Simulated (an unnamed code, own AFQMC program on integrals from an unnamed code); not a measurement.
# AlHO (triplet): quantum Monte Carlo beside coupled cluster as a fragment species, def2-TZVP

How near does AFQMC come to the top of the ladder for AlHO (triplet)?

Method: def2-TZVP, frozen cores; program: unnamed code, Gaussian basis, and an in-house AFQMC program on its integrals; all values are calculated.

To be run: PBE (unrestricted); CCSD(T) on UHF; r2SCAN (unrestricted); PBE0 (unrestricted); B3LYP (unrestricted); CCSDT(Q) on UHF; CCSD(T) on UHF; wB97M-V (unrestricted); B2PLYP (unrestricted); CCSD(T) on UHF; Phaseless AFQMC, CISD trial on UHF.

## 1. The geometry

The geometry is a PBE0/def2-SVP stationary point (not a proven minimum).

3 atoms, charge 0, spin multiplicity 3.

Atoms are counted from 1 here; the program's logs count them from 0.

Bond lengths: Al1–O2 1.732 Å, O2–H3 0.963 Å. Angles: Al1–O2–H3 113.5°.

## 2. PBE (unrestricted)

Contents of in.yaml:

```yaml
crystal:
  periodic: [false, false, false]
  atoms:
    - {symbol: Al, position_ang: [-0.433401, -0.265343, -0.288983]}
    - {symbol: O, position_ang: [0.844074, 0.425551, 0.654251]}
    - {symbol: H, position_ang: [1.195157, 1.243532, 0.285932]}
basis:
  gaussian: {orbitals: def2-TZVP}
magnetization: {spin_polarized: true, initial_magnetization: 2}
hamiltonian: {xc: {name: PBE}}
output: {orbitals: {seedname: orbitals}}
```

The run is started by

```
$ dft run in.yaml --threads 1 --pin off --events-out ev --progress --plain --max-ram 5632MiB --backend cpu
```

Log:

```text
Functional definition: PBE
  name "PBE"
  cite "Perdew, Burke & Ernzerhof, Phys. Rev. Lett. 77, 3865 (1996) doi:10.1103/PhysRevLett.77.3865"
  parent pbe
  parameter kappa = 0.804
  parameter beta = 0.06672455060314922
  exchange = pbe_x(kappa = kappa, mu = beta*pi^2/3)
  correlation = pbe_c(beta = beta)
454 factors; their error is unknown
mean field evaluation 1: about -8645.3979 eV, gradient 4.8e1 eV
mean field evaluation 2: about -8522.4301 eV, gradient 1.3e2 eV
mean field evaluation 4: about -8653.1454 eV, gradient 8.0e0 eV
mean field evaluation 8: about -8653.5187 eV, gradient 1.6e-1 eV
mean field evaluation 16: about -8653.5188 eV, gradient 5.2e-5 eV
mean field evaluation 32: about -8653.2820 eV, gradient 2.5e-1 eV
mean field -8653.51879130 eV, -318.0109500146 hartree, gradient 4.2e-6 eV, S^2 2.001732; 4 other end points of the search recorded, 0 dependent functions left out
reference -8653.51882378 eV, -318.0109512081 hartree; 12, 10 occupied and 62, 64 virtual orbitals, 454 factors
Total energy: -8653.51882378 eV, -318.0109512081 hartree
```

It took 1.9 s on 1 thread of AMD EPYC 7R13 (Zen 3), shared host; peak memory 1.7 GiB.

From the report: ⟨S²⟩ of the determinant 2.002 (pure triplet: 2.00).

## 3. CCSD(T) on UHF

in.yaml, as its differences from that of step 2:

```diff
@@ -9,3 +9,2 @@
 magnetization: {spin_polarized: true, initial_magnetization: 2}
-hamiltonian: {xc: {name: PBE}}
-output: {orbitals: {seedname: orbitals}}
+correlation: {method: ccsd_t, electrons: outside_noble_gas, hamiltonian_folder: ham}
```

The run is started by

```
$ dft run in.yaml --threads 1 --pin off --events-out ev --progress --plain --max-ram 16896MiB --backend cuda --devices 0, --max-vram 18GiB
```

Log:

```text
Functional definition: HF
  name "HF"
  cite "Fock, Z. Phys. 61, 126 (1930) doi:10.1007/BF01340294"
  parent pbe
  exchange = exact_x
  correlation = 0
480 factors; integrals over basis functions are off by at most 1.7e-3 eV
mean field evaluation 1: about -8631.6942 eV, gradient 2.7e1 eV
mean field evaluation 2: about -8631.7041 eV, gradient 2.7e1 eV
mean field evaluation 4: about -8635.5556 eV, gradient 3.3e0 eV
mean field evaluation 8: about -8635.9491 eV, gradient 1.6e-1 eV
mean field evaluation 16: about -8635.9497 eV, gradient 2.2e-6 eV
mean field evaluation 32: about -8635.7241 eV, gradient 1.6e-4 eV
mean field evaluation 64: about -8635.9537 eV, gradient 9.3e-3 eV
mean field evaluation 96: about -8635.7241 eV, gradient 2.7e-4 eV
mean field evaluation 128: about -8632.6906 eV, gradient 2.7e-2 eV
mean field evaluation 160: about -8633.2663 eV, gradient 1.0e-1 eV
mean field evaluation 192: about -8632.9938 eV, gradient 4.2e0 eV
mean field evaluation 224: about -8632.6911 eV, gradient 2.3e-2 eV
mean field evaluation 256: about -8631.6448 eV, gradient 1.4e0 eV
mean field evaluation 288: about -8630.9878 eV, gradient 3.6e0 eV
mean field evaluation 320: about -8630.4968 eV, gradient 4.9e0 eV
mean field evaluation 352: about -8632.7085 eV, gradient 1.3e-3 eV
mean field evaluation 384: about -8631.6655 eV, gradient 1.2e0 eV
mean field evaluation 416: about -8628.6124 eV, gradient 8.4e0 eV
mean field evaluation 448: about -8635.9241 eV, gradient 1.1e0 eV
mean field evaluation 480: about -8632.7065 eV, gradient 1.4e-1 eV
mean field evaluation 512: about -8631.6167 eV, gradient 1.4e0 eV
mean field -8635.94968933 eV, -317.3652974258 hartree, gradient 2.3e-6 eV, S^2 2.002328; 12 other end points of the search recorded, 0 dependent functions left out
determinant -8635.94968933 eV, -317.3652974258 hartree, with singles and doubles -8643.57093304 eV, -317.6453729664 hartree
determinant -8635.72407729 eV, -317.3570063365 hartree, with singles and doubles -8643.30932272 eV, -317.6357589645 hartree
determinant -8633.26571203 eV, -317.2666630793 hartree, with singles and doubles -8641.20424451 eV, -317.5583987671 hartree
determinant -8632.70852075 eV, -317.2461866777 hartree, with singles and doubles -8639.95678285 eV, -317.5125553968 hartree
determinant -8632.69195998 eV, -317.2455780803 hartree, with singles and doubles -8639.92253705 eV, -317.5112968869 hartree
determinant -8635.94968933 eV, -317.3652974258 hartree, with singles and doubles -8643.57534183 eV, -317.6455349864 hartree
determinant -8635.72407729 eV, -317.3570063365 hartree, with singles and doubles -8643.31280754 eV, -317.6358870292 hartree
6 core orbitals not correlated: weight in the atoms' cores, before any rotation towards them, 1.000 or more for the frozen orbitals, at most 0.000 for the correlated occupied ones
reference -8635.94968933 eV, -317.3652974258 hartree; 6, 4 occupied and 62, 64 virtual orbitals, 480 factors
second order -7.47530235 eV of doubles, -0.00000000 eV of singles
cycle   1  -7.62565554 eV  change   -3.0e-6 eV  update   4.3e-6
perturbative correction -0.27855942 eV, -0.0102368700 hartree
Total energy: -8643.85390429 eV, -317.6557719681 hartree
```

It took 3.7 s on 1 × NVIDIA H100 80GB HBM3 with 1 thread of AMD EPYC 7R13 (Zen 3), shared host; peak host memory 1.7 GiB.

From the report: ⟨S²⟩ of the determinant 2.002 (pure triplet: 2.00); correlation -7.9042 eV; T1 0.019; largest double amplitude 0.04.

This run also writes the integrals to the folder ham.

## 4. r2SCAN (unrestricted)

in.yaml, as its differences from that of step 3:

```diff
@@ -9,2 +9,2 @@
 magnetization: {spin_polarized: true, initial_magnetization: 2}
-correlation: {method: ccsd_t, electrons: outside_noble_gas, hamiltonian_folder: ham}
+hamiltonian: {xc: {name: r2SCAN}}
```

The run is started by

```
$ dft run in.yaml --threads 1 --pin off --events-out ev --progress --plain --max-ram 5632MiB --backend cpu
```

Log:

```text
Functional definition: r2SCAN
  name "r2SCAN"
  cite "Furness, Kaplan, Ning, Perdew & Sun, J. Phys. Chem. Lett. 11, 8208 (2020) doi:10.1021/acs.jpclett.0c02405"
  cite "Furness, Kaplan, Ning, Perdew & Sun, J. Phys. Chem. Lett. 11, 9248 (2020) doi:10.1021/acs.jpclett.0c03077"
  parent r2scan
  parameter k0 = 0.174
  parameter k1 = 0.065
  parameter a1 = 4.9479
  exchange = r2scan_x(k0 = k0, k1 = k1, a1 = a1)
  correlation = r2scan_c
454 factors; their error is unknown
mean field evaluation 1: about -8650.6229 eV, gradient 4.5e1 eV
mean field evaluation 2: about -8549.8320 eV, gradient 1.3e2 eV
mean field evaluation 4: about -8657.6043 eV, gradient 4.3e0 eV
mean field evaluation 8: about -8657.6954 eV, gradient 1.4e-1 eV
mean field evaluation 16: about -8657.6955 eV, gradient 5.1e-5 eV
mean field evaluation 32: about -8657.4618 eV, gradient 3.3e-1 eV
mean field -8657.69547822 eV, -318.1644404278 hartree, gradient 2.6e-6 eV, S^2 2.002627; 4 other end points of the search recorded, 0 dependent functions left out
reference -8657.69549207 eV, -318.1644409367 hartree; 12, 10 occupied and 62, 64 virtual orbitals, 454 factors
Total energy: -8657.69549207 eV, -318.1644409367 hartree
```

Run time: 4.1 s. Hardware: 1 thread of AMD EPYC 7R13 (Zen 3), shared host; peak memory 1.7 GiB.

From the report: ⟨S²⟩ of the determinant 2.003 (pure triplet: 2.00).

## 5. PBE0 (unrestricted)

in.yaml, as its differences from that of step 4:

```diff
@@ -9,2 +9,3 @@
 magnetization: {spin_polarized: true, initial_magnetization: 2}
-hamiltonian: {xc: {name: r2SCAN}}
+hamiltonian: {xc: {name: PBE0}}
+output: {orbitals: {seedname: orbitals}}
```

Same command.

Log:

```text
Functional definition: PBE0
  name "PBE0"
  cite "Adamo & Barone, J. Chem. Phys. 110, 6158 (1999) doi:10.1063/1.478522"
  cite "Perdew, Burke & Ernzerhof, Phys. Rev. Lett. 77, 3865 (1996) doi:10.1103/PhysRevLett.77.3865"
  parent pbe
  parameter a = 0.25
  parameter kappa = 0.804
  parameter beta = 0.06672455060314922
  exchange = (1 - a)*pbe_x(kappa = kappa, mu = beta*pi^2/3) + a*exact_x
  correlation = pbe_c(beta = beta)
474 factors; their error is unknown
mean field evaluation 1: about -8647.9053 eV, gradient 4.1e1 eV
mean field evaluation 2: about -8595.0772 eV, gradient 1.1e2 eV
mean field evaluation 4: about -8654.0163 eV, gradient 1.8e0 eV
mean field evaluation 8: about -8654.0521 eV, gradient 3.5e-2 eV
mean field evaluation 16: about -8654.0522 eV, gradient 4.0e-5 eV
mean field -8654.05216420 eV, -318.0305511072 hartree, gradient 9.8e-6 eV, S^2 2.001844; 1 other end points of the search recorded, 0 dependent functions left out
reference -8654.05218863 eV, -318.0305520050 hartree; 12, 10 occupied and 62, 64 virtual orbitals, 474 factors
Total energy: -8654.05218863 eV, -318.0305520050 hartree
```

Run time: 1.5 s. Hardware: 1 thread of AMD EPYC 7R13 (Zen 3), shared host; peak memory 1.7 GiB.

From the report: ⟨S²⟩ of the determinant 2.002 (pure triplet: 2.00).

## 6. B3LYP (unrestricted)

in.yaml, as its differences from that of step 5:

```diff
@@ -9,3 +9,2 @@
 magnetization: {spin_polarized: true, initial_magnetization: 2}
-hamiltonian: {xc: {name: PBE0}}
-output: {orbitals: {seedname: orbitals}}
+hamiltonian: {xc: {name: B3LYP}}
```

Launched as before.

Log:

```text
Functional definition: B3LYP
  name "B3LYP"
  cite "Stephens, Devlin, Chabalowski & Frisch, J. Phys. Chem. 98, 11623 (1994) doi:10.1021/j100096a001"
  cite "Becke, Phys. Rev. A 38, 3098 (1988) doi:10.1103/PhysRevA.38.3098"
  cite "Lee, Yang & Parr, Phys. Rev. B 37, 785 (1988) doi:10.1103/PhysRevB.37.785"
  cite "Vosko, Wilk & Nusair, Can. J. Phys. 58, 1200 (1980) doi:10.1139/p80-159"
  parameter a0 = 0.2
  parameter ax = 0.72
  parameter ac = 0.81
  exchange = (1 - a0 - ax)*slater_x + ax*b88_x + a0*exact_x
  correlation = (1 - ac)*vwn_rpa_c + ac*lyp_c
454 factors; their error is unknown
mean field evaluation 1: about -8652.9328 eV, gradient 4.4e1 eV
mean field evaluation 2: about -8578.6557 eV, gradient 1.2e2 eV
mean field evaluation 4: about -8659.8337 eV, gradient 2.7e0 eV
mean field evaluation 8: about -8659.8829 eV, gradient 1.2e-1 eV
mean field evaluation 16: about -8659.8830 eV, gradient 1.8e-5 eV
mean field evaluation 32: about -8659.6585 eV, gradient 2.7e-1 eV
mean field -8659.88299000 eV, -318.2448300031 hartree, gradient 9.2e-6 eV, S^2 2.001571; 4 other end points of the search recorded, 0 dependent functions left out
reference -8659.88316826 eV, -318.2448365538 hartree; 12, 10 occupied and 62, 64 virtual orbitals, 454 factors
Total energy: -8659.88316826 eV, -318.2448365538 hartree
```

It took 2.2 s on 1 thread of AMD EPYC 7R13 (Zen 3), shared host; peak memory 1.7 GiB.

From the report: ⟨S²⟩ of the determinant 2.002 (pure triplet: 2.00).

## 7. CCSDT(Q) on UHF

in.yaml, as its differences from that of step 6:

```diff
@@ -9,2 +9,2 @@
 magnetization: {spin_polarized: true, initial_magnetization: 2}
-hamiltonian: {xc: {name: B3LYP}}
+correlation: {method: ccsdt_q, electrons: outside_noble_gas}
```

The run is started by

```
$ dft run in.yaml --threads 1 --pin off --events-out ev --progress --plain --max-ram 16896MiB --backend cuda --devices 0, --max-vram 18GiB
```

Log:

```text
Functional definition: HF
  name "HF"
  cite "Fock, Z. Phys. 61, 126 (1930) doi:10.1007/BF01340294"
  parent pbe
  exchange = exact_x
  correlation = 0
919 factors; integrals over basis functions are off by at most 2.0e-7 eV
mean field evaluation 1: about -8631.6941 eV, gradient 2.7e1 eV
mean field evaluation 2: about -8631.7040 eV, gradient 2.7e1 eV
mean field evaluation 4: about -8635.5557 eV, gradient 3.3e0 eV
mean field evaluation 8: about -8635.9492 eV, gradient 1.6e-1 eV
mean field evaluation 16: about -8635.9497 eV, gradient 2.2e-6 eV
mean field evaluation 32: about -8635.7241 eV, gradient 1.6e-4 eV
mean field evaluation 64: about -8635.9537 eV, gradient 9.3e-3 eV
mean field evaluation 96: about -8635.7241 eV, gradient 1.6e-6 eV
mean field evaluation 128: about -8632.6914 eV, gradient 2.3e-2 eV
mean field evaluation 160: about -8633.2658 eV, gradient 3.0e-2 eV
mean field evaluation 192: about -8633.2027 eV, gradient 2.7e0 eV
mean field evaluation 224: about -8632.6918 eV, gradient 1.7e-2 eV
mean field evaluation 256: about -8631.3650 eV, gradient 1.4e0 eV
mean field evaluation 288: about -8632.0991 eV, gradient 3.6e0 eV
mean field evaluation 320: about -8630.4555 eV, gradient 3.8e0 eV
mean field evaluation 352: about -8632.7086 eV, gradient 4.3e-4 eV
mean field evaluation 384: about -8631.4984 eV, gradient 9.6e-1 eV
mean field evaluation 416: about -8629.8129 eV, gradient 5.4e0 eV
mean field evaluation 448: about -8635.9580 eV, gradient 1.8e-1 eV
mean field evaluation 480: about -8632.7085 eV, gradient 3.4e-2 eV
mean field evaluation 512: about -8631.3897 eV, gradient 2.1e-1 eV
mean field -8635.94973221 eV, -317.3652990018 hartree, gradient 2.3e-6 eV, S^2 2.002328; 12 other end points of the search recorded, 0 dependent functions left out
determinant -8635.94973221 eV, -317.3652990018 hartree, with singles and doubles -8643.57098626 eV, -317.6453749222 hartree
determinant -8635.72412110 eV, -317.3570079463 hartree, with singles and doubles -8643.30937527 eV, -317.6357608958 hartree
determinant -8633.26577352 eV, -317.2666653390 hartree, with singles and doubles -8641.20431422 eV, -317.5584013289 hartree
determinant -8632.70856392 eV, -317.2461882640 hartree, with singles and doubles -8639.95685329 eV, -317.5125579853 hartree
determinant -8632.69200555 eV, -317.2455797553 hartree, with singles and doubles -8639.92260948 eV, -317.5112995485 hartree
determinant -8635.94973221 eV, -317.3652990018 hartree, with singles and doubles -8643.57538057 eV, -317.6455364103 hartree
determinant -8635.72412110 eV, -317.3570079463 hartree, with singles and doubles -8643.31284626 eV, -317.6358884524 hartree
6 core orbitals not correlated: weight in the atoms' cores, before any rotation towards them, 1.000 or more for the frozen orbitals, at most 0.000 for the correlated occupied ones
reference -8635.94973221 eV, -317.3652990018 hartree; 6, 4 occupied and 62, 64 virtual orbitals, 919 factors
second order -7.47531871 eV of doubles, -0.00000000 eV of singles
cycle   1  -7.37982715 eV  change    9.5e-2 eV  update   8.2e-2
cycle   2  -7.70472227 eV  change   -3.2e-1 eV  update   4.5e-2
cycle   3  -7.93835866 eV  change   -2.3e-1 eV  update   2.3e-2
cycle   4  -7.93324067 eV  change    5.1e-3 eV  update   1.0e-2
cycle   5  -7.90311400 eV  change    3.0e-2 eV  update   6.4e-3
cycle   6  -7.90446701 eV  change   -1.4e-3 eV  update   3.6e-3
cycle   7  -7.91446111 eV  change   -1.0e-2 eV  update   1.6e-3
cycle   8  -7.91482279 eV  change   -3.6e-4 eV  update   9.4e-4
cycle   9  -7.91299342 eV  change    1.8e-3 eV  update   4.6e-4
cycle  10  -7.91366355 eV  change   -6.7e-4 eV  update   2.2e-4
cycle  11  -7.91329922 eV  change    3.6e-4 eV  update   1.4e-4
cycle  12  -7.91334038 eV  change   -4.1e-5 eV  update   5.7e-5
cycle  13  -7.91333051 eV  change    9.9e-6 eV  update   3.5e-5
cycle  14  -7.91333386 eV  change   -3.3e-6 eV  update   2.0e-5
cycle  15  -7.91332411 eV  change    9.7e-6 eV  update   1.3e-5
cycle  16  -7.91332015 eV  change    4.0e-6 eV  update   8.1e-6
cycle  17  -7.91332767 eV  change   -7.5e-6 eV  update   4.1e-6
cycle  18  -7.91332749 eV  change    1.9e-7 eV  update   2.8e-6
cycle  19  -7.91332592 eV  change    1.6e-6 eV  update   1.8e-6
cycle  20  -7.91332603 eV  change   -1.1e-7 eV  update   8.6e-7
perturbative correction -0.01687089 eV, -0.0006199938 hartree
Total energy: -8643.87992913 eV, -317.6567283633 hartree
```

It took 6.5 s on 1 × NVIDIA H100 80GB HBM3 with 1 thread of AMD EPYC 7R13 (Zen 3), shared host; peak host memory 1.7 GiB.

From the report: ⟨S²⟩ of the determinant 2.002 (pure triplet: 2.00); correlation -7.9302 eV; T1 0.021; largest double amplitude 0.04.

## 8. CCSD(T) on UHF

in.yaml, as its differences from that of step 7:

```diff
@@ -7,4 +7,4 @@
 basis:
-  gaussian: {orbitals: def2-TZVP}
+  gaussian: {orbitals: def2-TZVPP}
 magnetization: {spin_polarized: true, initial_magnetization: 2}
-correlation: {method: ccsdt_q, electrons: outside_noble_gas}
+correlation: {method: ccsd_t, electrons: outside_noble_gas}
```

Launched as before.

Log:

```text
Functional definition: HF
  name "HF"
  cite "Fock, Z. Phys. 61, 126 (1930) doi:10.1007/BF01340294"
  parent pbe
  exchange = exact_x
  correlation = 0
538 factors; integrals over basis functions are off by at most 9.3e-4 eV
mean field evaluation 1: about -8631.7210 eV, gradient 2.7e1 eV
mean field evaluation 2: about -8631.7254 eV, gradient 2.7e1 eV
mean field evaluation 4: about -8635.5989 eV, gradient 3.3e0 eV
mean field evaluation 8: about -8635.9973 eV, gradient 1.6e-1 eV
mean field evaluation 16: about -8631.7218 eV, gradient 2.7e1 eV
mean field evaluation 32: about -8628.5426 eV, gradient 2.6e1 eV
mean field evaluation 64: about -8635.8131 eV, gradient 2.3e0 eV
mean field evaluation 96: about -8635.9972 eV, gradient 3.9e-6 eV
mean field evaluation 128: about -8632.7349 eV, gradient 5.4e-3 eV
mean field evaluation 160: about -8633.3134 eV, gradient 3.0e-3 eV
mean field evaluation 192: about -8634.3198 eV, gradient 1.9e1 eV
mean field evaluation 224: about -8632.7349 eV, gradient 1.9e-3 eV
mean field evaluation 256: about -8632.7218 eV, gradient 3.1e0 eV
mean field evaluation 288: about -8628.9618 eV, gradient 8.3e-2 eV
mean field evaluation 320: about -8635.9999 eV, gradient 3.3e-1 eV
mean field evaluation 352: about -8632.7259 eV, gradient 2.8e-1 eV
mean field evaluation 384: about -8631.6041 eV, gradient 1.1e1 eV
mean field evaluation 416: about -8633.0776 eV, gradient 3.9e0 eV
mean field evaluation 448: about -8635.6837 eV, gradient 2.0e0 eV
mean field evaluation 480: about -8630.4013 eV, gradient 4.6e0 eV
mean field evaluation 512: about -8631.4360 eV, gradient 5.5e-3 eV
mean field -8635.99724150 eV, -317.3670449359 hartree, gradient 3.9e-6 eV, S^2 2.002335; 12 other end points of the search recorded, 0 dependent functions left out
determinant -8635.99724150 eV, -317.3670449359 hartree, with singles and doubles -8643.72652919 eV, -317.6510910195 hartree
determinant -8635.77338424 eV, -317.3588183332 hartree, with singles and doubles -8643.46859723 eV, -317.6416121949 hartree
determinant -8633.31340041 eV, -317.2684155951 hartree, with singles and doubles -8641.36156289 eV, -317.5641801111 hartree
determinant -8632.75218538 eV, -317.2477913231 hartree, with singles and doubles -8640.09760731 eV, -317.5177306002 hartree
determinant -8632.73492283 eV, -317.2471569361 hartree, with singles and doubles -8640.06042852 eV, -317.5163643050 hartree
determinant -8635.99724150 eV, -317.3670449359 hartree, with singles and doubles -8643.71864981 eV, -317.6508014577 hartree
determinant -8635.77338424 eV, -317.3588183332 hartree, with singles and doubles -8643.45837512 eV, -317.6412365392 hartree
6 core orbitals not correlated: weight in the atoms' cores, before any rotation towards them, 1.000 or more for the frozen orbitals, at most 0.000 for the correlated occupied ones
reference -8635.99724150 eV, -317.3670449359 hartree; 6, 4 occupied and 75, 77 virtual orbitals, 538 factors
second order -7.58145751 eV of doubles, -0.00000000 eV of singles
cycle   1  -7.72141181 eV  change   -3.5e-6 eV  update   4.5e-6
perturbative correction -0.28873387 eV, -0.0106107741 hartree
Total energy: -8644.00738719 eV, -317.6614123604 hartree
```

It took 3.6 s on 1 × NVIDIA H100 80GB HBM3 with 1 thread of AMD EPYC 7R13 (Zen 3), shared host; peak host memory 1.7 GiB.

From the report: ⟨S²⟩ of the determinant 2.002 (pure triplet: 2.00); correlation -8.0101 eV; T1 0.019; largest double amplitude 0.04.

(Continued in part 2 of 2.)
